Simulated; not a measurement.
# PH₂+ (triplet): correlated methods under varied settings at distance P1–H2 = 1.997 Å

What do other methods and options give for PH₂+ (triplet) at this geometry, and how long do they take?

Method: the settings change from run to run; program: unnamed code, Gaussian basis.

20 further runs of the same task are left out: 16 that didn't finish, 4 set aside as unsound or not needed.

## (1) The system

The geometry derives from a PBE0/def2-TZVP stationary point (not a proven minimum). One bond is set to the value named and the two fragments are kept rigid.

3 atoms, charge 1, spin multiplicity 3.

Atoms are counted from 1 here; the program's logs count them from 0.

Bond lengths: P1–H3 1.416 Å.

Coordinates:

```xyz
3
charge 1, multiplicity 3
P     0.0000   -0.0504    0.0155
H     0.0000    0.9146   -1.7328
H     0.0000    0.6339    1.2553
```

## (2) CCSD(T) on ROHF/cc-pVDZ

in.yaml reads:

```yaml
crystal:
  periodic: [false, false, false]
  atoms:
    - {symbol: P, position_ang: [0.000000, -0.050391, 0.015541]}
    - {symbol: H, position_ang: [0.000000, 0.914620, -1.732819]}
    - {symbol: H, position_ang: [0.000000, 0.633874, 1.255259]}
basis:
  gaussian: {orbitals: cc-pVDZ, fitting: {mean_field: def2-universal-jkfit}}
total_charge: 1
magnetization: {spin_polarized: false, initial_magnetization: 2}
correlation: {method: ccsd_t, electrons: valence}
scf: {lower_state_search: off}
```

Started as:

```sh
$ dft run in.yaml --threads 1 --pin off --events-out ev --progress --plain --max-ram 2393MiB
```

What it wrote, cut to the lines that bear on the results:

```text
Functional definition: HF
  name "HF"
  cite "Fock, Z. Phys. 61, 126 (1930) doi:10.1007/BF01340294"
  parent pbe
[...]
164 factors; integrals over basis functions are off by at most 5.7e-1 eV
[...]
mean field -9291.54831669 eV, -341.4581026008 hartree, gradient 2.1e-6 eV, S^2 2.000000; 0 other end points of the search recorded, 0 dependent functions left out
5 core orbitals not correlated: weight in the atoms' cores, before any rotation towards them, 1.000 or more for the frozen orbitals, at most 0.000 for the correlated occupied ones
reference -9291.54831669 eV, -341.4581026008 hartree; 4, 2 occupied and 19, 21 virtual orbitals, 164 factors
second order -2.40294431 eV of doubles, -0.06440439 eV of singles
cycle   1  -2.95590556 eV  change   -4.9e-1 eV  update   6.3e-2
[...]
cycle  14  -3.21290883 eV  change   -2.1e-6 eV  update   2.5e-6
perturbative correction -0.09099968 eV, -0.0033441765 hartree
Total energy: -9294.85222521 eV, -341.5795189992 hartree
Checks for a lower state left out: stability, starts, cluster_reference, orbital_swaps, neighbouring_geometries, increment
```

It took 0.21 s on 1 thread of Arm Neoverse V2, shared host.

From the report: correlation -3.3039 eV; T1 0.026; largest double amplitude 0.12.

## (3) MP2 on UHF/def2-SVP

in.yaml reads:

```yaml
crystal:
  periodic: [false, false, false]
  atoms:
    - {symbol: P, position_ang: [0.000000, -0.050391, 0.015541]}
    - {symbol: H, position_ang: [0.000000, 0.914620, -1.732819]}
    - {symbol: H, position_ang: [0.000000, 0.633874, 1.255259]}
basis:
  gaussian: {orbitals: def2-SVP}
total_charge: 1
magnetization: {spin_polarized: true, initial_magnetization: 2}
correlation: {method: mp2, electrons: outside_noble_gas}
output: {forces: true}
```

The command is unchanged.

What it wrote, cut to the lines that bear on the results:

```text
Functional definition: HF
  name "HF"
  cite "Fock, Z. Phys. 61, 126 (1930) doi:10.1007/BF01340294"
  parent pbe
[...]
264 factors; integrals over basis functions are off by at most 1.4e-3 eV
[...]
mean field -9288.77151847 eV, -341.3560571482 hartree, gradient 2.0e-6 eV, S^2 2.096107; 0 other end points of the search recorded, 0 dependent functions left out
5 core orbitals not correlated: weight in the atoms' cores, before any rotation towards them, 1.000 or more for the frozen orbitals, at most 0.000 for the correlated occupied ones
reference -9288.77151847 eV, -341.3560571482 hartree; 4, 2 occupied and 19, 21 virtual orbitals, 264 factors
second order -2.12413813 eV of doubles, -0.00000000 eV of singles
[...]
Total energy: -9290.89565659 eV, -341.4341177845 hartree
Atom 0 at     0.000000    -0.050391     0.015541 Å, force    -0.000000     1.625001    -3.197237 eV/Å
Atom 1 at     0.000000     0.914620    -1.732819 Å, force     0.000000    -1.712189     3.255093 eV/Å
Atom 2 at     0.000000     0.633874     1.255259 Å, force     0.000000     0.087188    -0.057857 eV/Å
Dipole moment:     0.000000     0.245019    -0.208842 e Å
```

Wall time 0.15 s (1 thread of Arm Neoverse V2, shared host).

From the report: ⟨S²⟩ of the determinant 2.096 (pure triplet: 2.00).

## (4) CISD/def2-SVP

Edit in.yaml of step 3 so:

```diff
@@ -9,4 +9,4 @@
 total_charge: 1
-magnetization: {spin_polarized: true, initial_magnetization: 2}
-correlation: {method: mp2, electrons: outside_noble_gas}
+magnetization: {spin_polarized: false, initial_magnetization: 2}
+correlation: {active_space: {ras: {orbitals: [2, 2, 19], electrons: 6, max_holes: 2, max_particles: 2}, fixed_orbitals: true}}
 output: {forces: true}
```

The command is unchanged.

What it wrote, cut to the lines that bear on the results:

```text
Functional definition: HF
  name "HF"
  cite "Fock, Z. Phys. 61, 126 (1930) doi:10.1007/BF01340294"
  parent pbe
[...]
264 factors; integrals over basis functions are off by at most 1.4e-3 eV
[...]
mean field -9288.55100464 eV, -341.3479534145 hartree, gradient 1.1e-6 eV, S^2 2.000000; 0 other end points of the search recorded, 0 dependent functions left out
reference -9288.55100464 eV, -341.3479534145 hartree; 9, 7 occupied and 19, 21 virtual orbitals, 264 factors
state -9291.64806783 eV, -341.4617683873 hartree
[...]
Total energy: -9291.64806783 eV, -341.4617683873 hartree
Atom 0 at     0.000000    -0.050391     0.015541 Å, force     0.000000     1.401388    -2.913465 eV/Å
Atom 1 at     0.000000     0.914620    -1.732819 Å, force    -0.000000    -1.517678     2.863913 eV/Å
Atom 2 at     0.000000     0.633874     1.255259 Å, force     0.000000     0.116290     0.049552 eV/Å
Dipole moment:     0.000000     0.210171    -0.146726 e Å
```

Wall time 0.42 s (1 thread of Arm Neoverse V2, shared host).

From the report: 7,532 determinants.

## (5) NEVPT2(6,7)/6-31++G**

in.yaml reads:

```yaml
crystal:
  periodic: [false, false, false]
  atoms:
    - {symbol: P, position_ang: [0.000000, -0.050391, 0.015541]}
    - {symbol: H, position_ang: [0.000000, 0.914620, -1.732819]}
    - {symbol: H, position_ang: [0.000000, 0.633874, 1.255259]}
basis:
  gaussian: {orbitals: "6-31++G**"}
total_charge: 1
magnetization: {spin_polarized: false, initial_magnetization: 2}
correlation: {method: sc_nevpt2, electrons: valence, active_space: {window: {electrons: 6, orbitals: 7}}}
accuracy: high
scf: {lower_state_search: full}
```

The command is unchanged.

What it wrote, cut to the lines that bear on the results:

```text
Functional definition: HF
  name "HF"
  cite "Fock, Z. Phys. 61, 126 (1930) doi:10.1007/BF01340294"
  parent pbe
[...]
598 factors; integrals over basis functions are off by at most 4.1e-9 eV
[...]
mean field -9290.97316090 eV, -341.4369660151 hartree, gradient 9.6e-9 eV, S^2 2.000000; 5 other end points of the search recorded, 0 dependent functions left out
reference -9290.97316090 eV, -341.4369660151 hartree; 9, 7 occupied and 26, 28 virtual orbitals, 598 factors
state -9292.59794347 eV, -341.4966756735 hartree
state -9292.59794347 eV, -341.4966756735 hartree; corrected -9293.76155994 eV, -341.5394377900 hartree
Total energy: -9293.76155994 eV, -341.5394377900 hartree
```

It took 1.9 s on 1 thread of Arm Neoverse V2, shared host.

From the report: 600 determinants; active occupations 1.97, 1.91, 1.00, 1.00, 0.09, 0.03, 0.01.

## (6) NEVPT4(SD)(6,5)/def2-mTZVP

in.yaml reads:

```yaml
crystal:
  periodic: [false, false, false]
  atoms:
    - {symbol: P, position_ang: [0.000000, -0.050391, 0.015541]}
    - {symbol: H, position_ang: [0.000000, 0.914620, -1.732819]}
    - {symbol: H, position_ang: [0.000000, 0.633874, 1.255259]}
basis:
  gaussian: {orbitals: def2-mTZVP}
total_charge: 1
magnetization: {spin_polarized: false, initial_magnetization: 2}
correlation: {method: fic_nevpt4_sd, electrons: outside_noble_gas, active_space: {window: {electrons: 6, orbitals: 5}}}
```

Same command.

What it wrote:

```text
Functional definition: HF
  name "HF"
  cite "Fock, Z. Phys. 61, 126 (1930) doi:10.1007/BF01340294"
  parent pbe
  exchange = exact_x
  correlation = 0
247 factors; integrals over basis functions are off by at most 7.6e-4 eV
mean field evaluation 1: about -9290.8095 eV, gradient 8.1e0 eV
mean field evaluation 2: about -9290.8114 eV, gradient 8.1e0 eV
mean field evaluation 4: about -9291.3715 eV, gradient 9.9e-1 eV
mean field evaluation 8: about -9291.3958 eV, gradient 1.5e-2 eV
mean field -9291.39578699 eV, -341.4524972377 hartree, gradient 2.5e-6 eV, S^2 2.000000; 0 other end points of the search recorded, 0 dependent functions left out
reference -9291.39578699 eV, -341.4524972377 hartree; 9, 7 occupied and 19, 21 virtual orbitals, 247 factors
state -9292.31031365 eV, -341.4861054724 hartree
state -9292.31031365 eV, -341.4861054724 hartree; corrected -9294.34028525 eV, -341.5607055527 hartree
Total energy: -9294.34028525 eV, -341.5607055527 hartree
```

Wall time 0.36 s (1 thread of Arm Neoverse V2, shared host).

From the report: 48 determinants; active occupations 2.00, 1.91, 1.00, 1.00, 0.09.

## (7) CASSCF(6,7)/6-31++G**

in.yaml reads:

```yaml
crystal:
  periodic: [false, false, false]
  atoms:
    - {symbol: P, position_ang: [0.000000, -0.050391, 0.015541]}
    - {symbol: H, position_ang: [0.000000, 0.914620, -1.732819]}
    - {symbol: H, position_ang: [0.000000, 0.633874, 1.255259]}
basis:
  gaussian: {orbitals: "6-31++G**", point_charges: [{charge: -0.50, position_ang: [4.488, 0.043, 0.756]}]}
total_charge: 1
magnetization: {spin_polarized: false, initial_magnetization: 2}
correlation: {active_space: {window: {electrons: 6, orbitals: 7}}}
accuracy: high
```

Same command.

What it wrote:

```text
Functional definition: HF
  name "HF"
  cite "Fock, Z. Phys. 61, 126 (1930) doi:10.1007/BF01340294"
  parent pbe
  exchange = exact_x
  correlation = 0
598 factors; integrals over basis functions are off by at most 4.1e-9 eV
mean field evaluation 1: about -9291.8812 eV, gradient 8.0e0 eV
mean field evaluation 2: about -9291.8839 eV, gradient 8.0e0 eV
mean field evaluation 4: about -9292.4712 eV, gradient 9.7e-1 eV
mean field evaluation 8: about -9292.4962 eV, gradient 1.5e-2 eV
mean field -9292.49625712 eV, -341.4929387690 hartree, gradient 1.3e-8 eV, S^2 2.000000; 0 other end points of the search recorded, 0 dependent functions left out
reference -9292.49625712 eV, -341.4929387690 hartree; 9, 7 occupied and 26, 28 virtual orbitals, 598 factors
state -9294.13499935 eV, -341.5531614350 hartree
Total energy: -9294.13499935 eV, -341.5531614350 hartree
```

Run time: 3 s. Hardware: 1 thread of Arm Neoverse V2, shared host.

From the report: 1,225 determinants; active occupations 1.97, 1.90, 1.00, 1.00, 0.09, 0.03, 0.01.

## (8) MRCISD+Q(2,6)/6-31G

in.yaml reads:

```yaml
crystal:
  periodic: [false, false, false]
  atoms:
    - {symbol: P, position_ang: [0.000000, -0.050391, 0.015541]}
    - {symbol: H, position_ang: [0.000000, 0.914620, -1.732819]}
    - {symbol: H, position_ang: [0.000000, 0.633874, 1.255259]}
basis:
  gaussian: {orbitals: 6-31G, point_charges: [{charge: 1.00, position_ang: [3.915, -0.489, -0.679]}]}
total_charge: 1
magnetization: {spin_polarized: false, initial_magnetization: 2}
correlation: {method: fic_mrcisd_q, electrons: valence, active_space: {window: {electrons: 2, orbitals: 6}}}
```

The command is unchanged.

What it wrote, cut to the lines that bear on the results:

```text
Functional definition: HF
  name "HF"
  cite "Fock, Z. Phys. 61, 126 (1930) doi:10.1007/BF01340294"
  parent pbe
[...]
204 factors; integrals over basis functions are off by at most 2.5e-4 eV
[...]
mean field -9286.84446192 eV, -341.2852391261 hartree, gradient 1.3e-6 eV, S^2 2.000000; 0 other end points of the search recorded, 0 dependent functions left out
reference -9286.84446192 eV, -341.2852391261 hartree; 9, 7 occupied and 8, 10 virtual orbitals, 204 factors
state -9286.87558695 eV, -341.2863829502 hartree
contracted CI cycle   1: correlation 0.00000000 eV, 0.0000000000 hartree, residual 7.54e0 eV
contracted CI cycle   2: correlation -1.49280033 eV, -0.0548594001 hartree, residual 2.30e0 eV
contracted CI cycle   3: correlation -1.68268036 eV, -0.0618373626 hartree, residual 9.17e-1 eV
contracted CI cycle   4: correlation -1.70793929 eV, -0.0627656114 hartree, residual 3.55e-1 eV
contracted CI cycle   5: correlation -1.71161866 eV, -0.0629008257 hartree, residual 1.41e-1 eV
contracted CI cycle   6: correlation -1.71218582 eV, -0.0629216683 hartree, residual 4.91e-2 eV
contracted CI cycle   7: correlation -1.71226120 eV, -0.0629244386 hartree, residual 1.82e-2 eV
contracted CI cycle   8: correlation -1.71227145 eV, -0.0629248153 hartree, residual 7.00e-3 eV
contracted CI cycle   9: correlation -1.71227294 eV, -0.0629248699 hartree, residual 2.82e-3 eV
contracted CI cycle  10: correlation -1.71227320 eV, -0.0629248795 hartree, residual 1.28e-3 eV
contracted CI cycle  11: correlation -1.71227325 eV, -0.0629248814 hartree, residual 5.60e-4 eV
state -9286.87558695 eV, -341.2863829502 hartree; corrected -9288.71903674 eV, -341.3541284805 hartree
WARN: 2 active orbitals are nearly empty or full. The corrections depend on them more than the energy does, and are more stable in an active space without them
Total energy: -9288.71903674 eV, -341.3541284805 hartree
```

It took 0.63 s on 1 thread of Arm Neoverse V2, shared host.

From the report: 36 determinants; active occupations 1.00, 1.00, 0.00, 0.00, 0.00, 0.00. The report marks this result as in doubt.

## (9) CCSDT(Q) on ROHF/cc-pVDZ

in.yaml reads:

```yaml
crystal:
  periodic: [false, false, false]
  atoms:
    - {symbol: P, position_ang: [0.000000, -0.050391, 0.015541]}
    - {symbol: H, position_ang: [0.000000, 0.914620, -1.732819]}
    - {symbol: H, position_ang: [0.000000, 0.633874, 1.255259]}
basis:
  gaussian: {orbitals: cc-pVDZ}
total_charge: 1
magnetization: {spin_polarized: false, initial_magnetization: 2}
correlation: {method: ccsdt_q, electrons: valence}
scf: {lower_state_search: full}
output: {forces: true}
```

The command is unchanged.

What it wrote, cut to the lines that bear on the results:

```text
Functional definition: HF
  name "HF"
  cite "Fock, Z. Phys. 61, 126 (1930) doi:10.1007/BF01340294"
  parent pbe
[...]
495 factors; integrals over basis functions are off by at most 1.8e-7 eV
[...]
mean field -9291.54725896 eV, -341.4580637297 hartree, gradient 1.8e-6 eV, S^2 2.000000; 6 other end points of the search recorded, 0 dependent functions left out
[...]
determinant -9291.54725896 eV, -341.4580637297 hartree, with singles and doubles -9294.76107072 eV, -341.5761691335 hartree
determinant -9289.28842765 eV, -341.3750532101 hartree, with singles and doubles -9292.20538943 eV, -341.4822495786 hartree
5 core orbitals not correlated: weight in the atoms' cores, before any rotation towards them, 1.000 or more for the frozen orbitals, at most 0.000 for the correlated occupied ones
reference -9291.54725896 eV, -341.4580637297 hartree; 4, 2 occupied and 19, 21 virtual orbitals, 495 factors
second order -2.40745498 eV of doubles, -0.06444818 eV of singles
cycle   1  -2.95805696 eV  change   -4.8e-1 eV  update   6.7e-2
[...]
cycle  19  -3.33521686 eV  change    2.3e-7 eV  update   3.7e-7
perturbative correction -0.00318339 eV, -0.0001169876 hartree
[...]
Total energy: -9294.88565921 eV, -341.5807476761 hartree
Atom 0 at     0.000000    -0.050391     0.015541 Å, force     0.000000     1.137522    -2.963313 eV/Å
Atom 1 at     0.000000     0.914620    -1.732819 Å, force     0.000000    -1.400010     2.655219 eV/Å
Atom 2 at     0.000000     0.633874     1.255259 Å, force     0.000000     0.262488     0.308094 eV/Å
Dipole moment:    -0.000000     0.201235    -0.137128 e Å
```

Wall time 10 s (1 thread of Arm Neoverse V2, shared host).

From the report: correlation -3.3384 eV; T1 0.027; largest double amplitude 0.13.

## (10) BCCD on ROHF/cc-pVTZ-DK

Edit in.yaml of step 9 so:

```diff
@@ -7,6 +7,7 @@
 basis:
-  gaussian: {orbitals: cc-pVDZ}
+  gaussian: {orbitals: cc-pVTZ-DK, point_charges: [{charge: -1.00, position_ang: [3.660, -0.904, 0.500]}]}
 total_charge: 1
 magnetization: {spin_polarized: false, initial_magnetization: 2}
-correlation: {method: ccsdt_q, electrons: valence}
+correlation: {method: bccd, electrons: outside_noble_gas}
+accuracy: high
 scf: {lower_state_search: full}
```

Same command.

What it wrote, cut to the lines that bear on the results:

```text
Functional definition: HF
  name "HF"
  cite "Fock, Z. Phys. 61, 126 (1930) doi:10.1007/BF01340294"
  parent pbe
[...]
898 factors; integrals over basis functions are off by at most 3.8e-9 eV
[...]
mean field -9317.70357966 eV, -342.4192907861 hartree, gradient 2.4e-8 eV, S^2 2.000000; 6 other end points of the search recorded, 0 dependent functions left out
determinant -9317.70357966 eV, -342.4192907861 hartree, with singles and doubles -9321.59288284 eV, -342.5622200417 hartree
determinant -9315.83543043 eV, -342.3506375682 hartree, with singles and doubles -9319.38424189 eV, -342.4810539840 hartree
5 core orbitals not correlated: weight in the atoms' cores, before any rotation towards them, 1.000 or more for the frozen orbitals, at most 0.000 for the correlated occupied ones
reference -9317.70357966 eV, -342.4192907861 hartree; 4, 2 occupied and 53, 55 virtual orbitals, 898 factors
second order -2.99099997 eV of doubles, -0.07330275 eV of singles
cycle   1  -3.80837610 eV  change   -2.1e-1 eV  update   1.9e-2
[...]
cycle  28  -3.82054545 eV  change   8.4e-11 eV  update  7.1e-10
[...]
Total energy: -9321.52412511 eV, -342.5596932419 hartree
Relativity: scalar
Atom 0 at     0.000000    -0.050391     0.015541 Å, force     0.785855     1.127640    -2.634616 eV/Å
Atom 1 at     0.000000     0.914620    -1.732819 Å, force     0.037010    -1.449783     2.793724 eV/Å
Atom 2 at     0.000000     0.633874     1.255259 Å, force     0.086792     0.084003    -0.050419 eV/Å
Dipole moment:     0.138730     0.135552    -0.097048 e Å
```

It took 16 s on 1 thread of Arm Neoverse V2, shared host; peak memory 0.51 GiB.

From the report: correlation -3.8205 eV; largest double amplitude 0.11.

## (11) All runs side by side

Where basis and cores are those of an earlier FCI/cc-pVDZ run (-9294.8864 eV), and the state is the same kind, the miss against it is given. † marks a result that the program doubts.

| level | correlated | functions | energy (eV) | from FCI (meV) | time |
| --- | --- | --- | --- | --- | --- |
| CCSD(T) on ROHF/cc-pVDZ | valence | 28 | -9294.8522 | 34.2 | 0.21 s |
| MP2 on UHF/def2-SVP | outside noble gas | 28 | -9290.8957 |  | 0.15 s |
| CISD/def2-SVP | valence | 28 | -9291.6481 |  | 0.42 s |
| NEVPT2(6,7)/6-31++G** | valence | 35 | -9293.7616 |  | 1.9 s |
| NEVPT4(SD)(6,5)/def2-mTZVP | outside noble gas | 28 | -9294.3403 |  | 0.36 s |
| CASSCF(6,7)/6-31++G** (beside a point charge) |  | 35 | -9294.1350 |  | 3 s |
| MRCISD+Q(2,6)/6-31G (beside a point charge) † | valence | 17 | -9288.7190 |  | 0.63 s |
| CCSDT(Q) on ROHF/cc-pVDZ | valence | 28 | -9294.8857 | 0.7 | 10 s |
| BCCD on ROHF/cc-pVTZ-DK (beside a point charge) | outside noble gas | 62 | -9321.5241 |  | 16 s |

## (12) Outcome

```
quantity                                                  value
    runs                                                      9
quickest                            MP2 on UHF/def2-SVP, 0.15 s
 slowest  BCCD on ROHF/cc-pVTZ-DK (beside a point charge), 16 s
```

**Reading.** Total energies in different bases, with other cores or another treatment of relativity can't be set against each other. BCCD on ROHF/cc-pVTZ-DK (beside a point charge) took 107 times as long as MP2 on UHF/def2-SVP; the jobs differ in more than the method. Among the correlated runs with a miss given, it spans +1 to +34 meV.
